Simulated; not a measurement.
# SiN₂H₆: a spread of methods and bases, part 2 of 2

Gaussian basis; the settings change from run to run. Earlier steps stand in the parts before.

**7. wB97/6-31G***

Options: charge -1, multiplicity 2, coordinates scaled by 0.92, the search for lower states set to light.

The input, in.yaml:

```yaml
crystal:
  periodic: [false, false, false]
  atoms:
    - {symbol: N, position_ang: [-0.740325, 0.120887, -1.108510]}
    - {symbol: Si, position_ang: [0.386395, 0.332898, -0.029954]}
    - {symbol: N, position_ang: [0.144683, -0.679536, 1.150848]}
    - {symbol: H, position_ang: [-0.872455, -0.699373, -1.517589]}
    - {symbol: H, position_ang: [-1.021120, 0.824687, -1.639842]}
    - {symbol: H, position_ang: [0.298677, 1.671002, 0.265640]}
    - {symbol: H, position_ang: [1.678277, 0.072094, -0.415489]}
    - {symbol: H, position_ang: [0.855792, -0.998187, 1.650125]}
    - {symbol: H, position_ang: [-0.648409, -0.687160, 1.628947]}
basis:
  gaussian: {orbitals: "6-31G*"}
total_charge: -1
magnetization: {spin_polarized: true, initial_magnetization: 1}
hamiltonian: {xc: {name: wB97}}
scf: {lower_state_search: light}
output: {forces: true}
```

The run is started by

```console
> dft run in.yaml --threads 2 --pin off --events-out ev --progress --plain --max-ram 22528MiB --backend cpu
```

Standard output, cut to the lines that bear on the results:

```text
Functional definition: wB97
  name "wB97"
  cite "Chai & Head-Gordon, J. Chem. Phys. 128, 084106 (2008) doi:10.1063/1.2834918"
  cite "Becke, J. Chem. Phys. 107, 8554 (1997) doi:10.1063/1.475007"
[...]
  # The coefficients of nought are those of the uniform gas.
[...]
      + integral(e_c_pw_opposite_spin*poly(b97_u_opposite, 1, cos1, cos2, cos3, cos4))
838 factors; their error is unknown
269 factors; integrals over basis functions are off by at most 1.0e-5 eV
[...]
mean field -10948.70485787 eV, -402.3574822281 hartree, gradient 3.5e-6 eV, S^2 0.752519; 4 other end points of the search recorded, 0 dependent functions left out
[...]
reference -10948.70485695 eV, -402.3574821943 hartree; 18, 17 occupied and 43, 44 virtual orbitals, 838 factors
Total energy: -10948.70485695 eV, -402.3574821943 hartree
Atom 0 at    -0.740325     0.120887    -1.108510 Å, force    -4.075128    -0.844353     0.638128 eV/Å
Atom 1 at     0.386395     0.332898    -0.029954 Å, force     5.118754     4.579520    -0.382774 eV/Å
Atom 2 at     0.144683    -0.679536     1.150848 Å, force    -1.326543    -3.988666    -0.234091 eV/Å
Atom 3 at    -0.872455    -0.699373    -1.517589 Å, force    -0.873379    -4.945262    -2.451119 eV/Å
Atom 4 at    -1.021120     0.824687    -1.639842 Å, force    -1.164766     3.914555    -2.941606 eV/Å
Atom 5 at     0.298677     1.671002     0.265640 Å, force    -0.150193     3.379028     0.800093 eV/Å
Atom 6 at     1.678277     0.072094    -0.415489 Å, force     3.265465    -0.591531    -1.032776 eV/Å
Atom 7 at     0.855792    -0.998187     1.650125 Å, force     3.996638    -1.380012     2.730434 eV/Å
Atom 8 at    -0.648409    -0.687160     1.628947 Å, force    -4.790848    -0.123279     2.873711 eV/Å
Dipole moment:    -0.652327    -0.583674     0.048840 e Å
```

Wall time 12 s (2 threads of AMD EPYC 7R13, shared host); peak memory 0.29 GiB.

Largest force 6.879 eV/Å, ⟨S²⟩ 0.753.

**8. wB97/cc-pVDZ**

The input, in.yaml:

```yaml
crystal:
  periodic: [false, false, false]
  atoms:
    - {symbol: N, position_ang: [-0.804702, 0.131399, -1.204903]}
    - {symbol: Si, position_ang: [0.419995, 0.361846, -0.032559]}
    - {symbol: N, position_ang: [0.157264, -0.738626, 1.250922]}
    - {symbol: H, position_ang: [-0.948321, -0.760188, -1.649553]}
    - {symbol: H, position_ang: [-1.109913, 0.896399, -1.782437]}
    - {symbol: H, position_ang: [0.324649, 1.816307, 0.288739]}
    - {symbol: H, position_ang: [1.824214, 0.078363, -0.451618]}
    - {symbol: H, position_ang: [0.930208, -1.084986, 1.793615]}
    - {symbol: H, position_ang: [-0.704793, -0.746913, 1.770594]}
basis:
  gaussian: {orbitals: cc-pVDZ}
hamiltonian: {xc: {name: wB97}}
```

The command is unchanged.

Standard output, cut to the lines that bear on the results:

```text
Functional definition: wB97
  name "wB97"
  cite "Chai & Head-Gordon, J. Chem. Phys. 128, 084106 (2008) doi:10.1063/1.2834918"
  cite "Becke, J. Chem. Phys. 107, 8554 (1997) doi:10.1063/1.475007"
[...]
  # The coefficients of nought are those of the uniform gas.
[...]
      + integral(e_c_pw_opposite_spin*poly(b97_u_opposite, 1, cos1, cos2, cos3, cos4))
982 factors; their error is unknown
323 factors; integrals over basis functions are off by at most 1.9e-5 eV
[...]
mean field -10955.65503306 eV, -402.6128964553 hartree, gradient 2.9e-5 eV, S^2 0.000000; 0 other end points of the search recorded, 0 dependent functions left out
reference -10955.65502429 eV, -402.6128961331 hartree; 17, 17 occupied and 59, 59 virtual orbitals, 982 factors
Total energy: -10955.65502429 eV, -402.6128961331 hartree
```

It took 2.3 s on 2 threads of AMD EPYC 7R13, shared host.

**9. BLYP/aug-cc-pVDZ**

Options: atoms shaken by 0.15 Å, relativity set to none, high accuracy.

The input, in.yaml:

```yaml
crystal:
  periodic: [false, false, false]
  atoms:
    - {symbol: N, position_ang: [-0.978760, 0.191306, -1.468721]}
    - {symbol: Si, position_ang: [0.468361, 0.596751, 0.207721]}
    - {symbol: N, position_ang: [0.047682, -0.755296, 1.514606]}
    - {symbol: H, position_ang: [-0.989714, -0.762394, -1.676675]}
    - {symbol: H, position_ang: [-1.159117, 1.129162, -1.570183]}
    - {symbol: H, position_ang: [0.389199, 1.729087, 0.213647]}
    - {symbol: H, position_ang: [1.785932, 0.183434, -0.596148]}
    - {symbol: H, position_ang: [0.656372, -1.395020, 1.748671]}
    - {symbol: H, position_ang: [-1.109939, -0.510055, 1.767152]}
basis:
  gaussian: {orbitals: aug-cc-pVDZ}
hamiltonian: {xc: {name: BLYP}, pseudopotentials: {relativity: none}}
accuracy: high
output: {forces: true}
```

Launched as before.

Standard output, cut to the lines that bear on the results:

```text
Functional definition: BLYP
  name "BLYP"
  cite "Becke, Phys. Rev. A 38, 3098 (1988) doi:10.1103/PhysRevA.38.3098"
  cite "Lee, Yang & Parr, Phys. Rev. B 37, 785 (1988) doi:10.1103/PhysRevB.37.785"
[...]
2578 factors; integrals over basis functions are off by at most 3.9e-9 eV
[...]
mean field -10949.64852131 eV, -402.3921612200 hartree, gradient 1.5e-8 eV, S^2 0.000000; 0 other end points of the search recorded, 0 dependent functions left out
[...]
reference -10949.64858748 eV, -402.3921636514 hartree; 17, 17 occupied and 110, 110 virtual orbitals, 2578 factors
Total energy: -10949.64858748 eV, -402.3921636514 hartree
Atom 0 at    -0.978760     0.191306    -1.468721 Å, force     3.741222     0.384194     5.368046 eV/Å
Atom 1 at     0.468361     0.596751     0.207721 Å, force     0.100471   -18.133943    -3.072902 eV/Å
Atom 2 at     0.047682    -0.755296     1.514606 Å, force    -7.734344     9.388100    -3.503130 eV/Å
Atom 3 at    -0.989714    -0.762394    -1.676675 Å, force    -0.593134    -1.165788    -1.204091 eV/Å
Atom 4 at    -1.159117     1.129162    -1.570183 Å, force    -1.531149     1.936156    -1.802511 eV/Å
Atom 5 at     0.389199     1.729087     0.213647 Å, force    -1.314932    14.158335     0.999948 eV/Å
Atom 6 at     1.785932     0.183434    -0.596148 Å, force    -0.788761     0.293752     1.182193 eV/Å
Atom 7 at     0.656372    -1.395020     1.748671 Å, force     3.571355    -4.822583     2.275128 eV/Å
Atom 8 at    -1.109939    -0.510055     1.767152 Å, force     4.549273    -2.038225    -0.242680 eV/Å
Dipole moment:     0.087668     0.108891     0.365277 e Å
```

Run time: 7.5 s. Hardware: 2 threads of AMD EPYC 7R13, shared host; peak memory 0.46 GiB.

Largest force 18.393 eV/Å, dipole 1.88 D.

**10. RPA/aug-cc-pVTZ**

Options: charge +1, multiplicity 2, relativity set to scalar, correlated electrons set to all, high accuracy.

The input, in.yaml:

```yaml
crystal:
  periodic: [false, false, false]
  atoms:
    - {symbol: N, position_ang: [-0.804702, 0.131399, -1.204903]}
    - {symbol: Si, position_ang: [0.419995, 0.361846, -0.032559]}
    - {symbol: N, position_ang: [0.157264, -0.738626, 1.250922]}
    - {symbol: H, position_ang: [-0.948321, -0.760188, -1.649553]}
    - {symbol: H, position_ang: [-1.109913, 0.896399, -1.782437]}
    - {symbol: H, position_ang: [0.324649, 1.816307, 0.288739]}
    - {symbol: H, position_ang: [1.824214, 0.078363, -0.451618]}
    - {symbol: H, position_ang: [0.930208, -1.084986, 1.793615]}
    - {symbol: H, position_ang: [-0.704793, -0.746913, 1.770594]}
basis:
  gaussian: {orbitals: aug-cc-pVTZ}
total_charge: 1
magnetization: {spin_polarized: true, initial_magnetization: 1}
hamiltonian: {xc: {name: PBE}, pseudopotentials: {relativity: scalar}}
correlation: {method: rpa, electrons: all}
accuracy: high
```

The run is started by

```console
> dft run in.yaml --threads 2 --pin off --events-out ev --progress --plain --max-ram 22528MiB --backend cuda --devices 0, --max-vram 18GiB
```

Standard output:

```text
Functional definition: PBE
  name "PBE"
  cite "Perdew, Burke & Ernzerhof, Phys. Rev. Lett. 77, 3865 (1996) doi:10.1103/PhysRevLett.77.3865"
  parent pbe
  parameter kappa = 0.804
  parameter beta = 0.06672455060314922
  exchange = pbe_x(kappa = kappa, mu = beta*pi^2/3)
  correlation = pbe_c(beta = beta)
4286 factors; integrals over basis functions are off by at most 3.6e-9 eV
mean field evaluation 1: about -10923.5582 eV, gradient 9.5e1 eV
mean field evaluation 2: about -10923.5616 eV, gradient 9.5e1 eV
mean field evaluation 4: about -10951.0234 eV, gradient 2.7e1 eV
mean field evaluation 8: about -10957.4372 eV, gradient 8.3e0 eV
mean field evaluation 16: about -10957.8764 eV, gradient 4.1e-3 eV
mean field evaluation 32: about -10957.5336 eV, gradient 2.5e-4 eV
mean field -10957.87639825 eV, -402.6945301203 hartree, gradient 6.4e-8 eV, S^2 0.753737; 1 other end points of the search recorded, 0 dependent functions left out
reference -10929.68885959 eV, -401.6586571809 hartree; 17, 16 occupied and 263, 264 virtual orbitals, 4286 factors
Total energy: -10960.20264174 eV, -402.7800179918 hartree
Relativity: scalar
```

Run time: 16 s. Hardware: 1 × H100 (card shared with other runs) with 2 threads of AMD EPYC 7R13, shared host; peak host memory 2.4 GiB.

⟨S²⟩ 0.754.

**11. All runs side by side**

| level | charge | multiplicity | geometry | functions | energy (eV) | time |
| --- | --- | --- | --- | --- | --- | --- |
| RPA/6-31G* | 0 | 1 | relaxed | 61 | -10934.823 | 0.82 s |
| CAM-B3LYP/aug-cc-pVDZ | 0 | 1 | relaxed | 127 | -10956.011 | 3.8 s |
| SPW92/cc-pVDZ | 0 | 1 | shaken | 76 | -10891.460 | 0.71 s |
| r2SCAN50/cc-pVTZ | 0 | 1 | relaxed | 178 | -10955.242 | 2.4 s |
| CAM-B3LYP/cc-pVTZ | 0 | 1 | scaled | 178 | -10949.275 | 4 s |
| wB97/6-31G* | -1 | 2 | scaled | 61 | -10948.705 | 12 s |
| wB97/cc-pVDZ | 0 | 1 | relaxed | 76 | -10955.655 | 2.3 s |
| BLYP/aug-cc-pVDZ | 0 | 1 | shaken | 127 | -10949.649 | 7.5 s |
| RPA/aug-cc-pVTZ | 1 | 2 | relaxed | 280 | -10960.203 | 16 s |

**12. Summary of results**

The summary covers parts 1 to 2.

| quantity | value |
| --- | --- |
| runs | 9 |
| quickest | SPW92/cc-pVDZ, 0.71 s |
| slowest | RPA/aug-cc-pVTZ, 16 s |
| spread of total energies, same state and geometry | 21.2 eV |

What this shows: RPA/aug-cc-pVTZ took 22 times as long as SPW92/cc-pVDZ. The jobs differ in tasks and options as well as level. Total energies at one charge and spin differ by 21 eV between levels, so only differences within one level mean anything. At the PBE0-D4/def2-TZVP geometry and in the same state, runs without warnings or point charges leave forces up to 0.82 eV/Å (CAM-B3LYP/aug-cc-pVDZ), against 18.4 eV/Å where the atoms were moved.
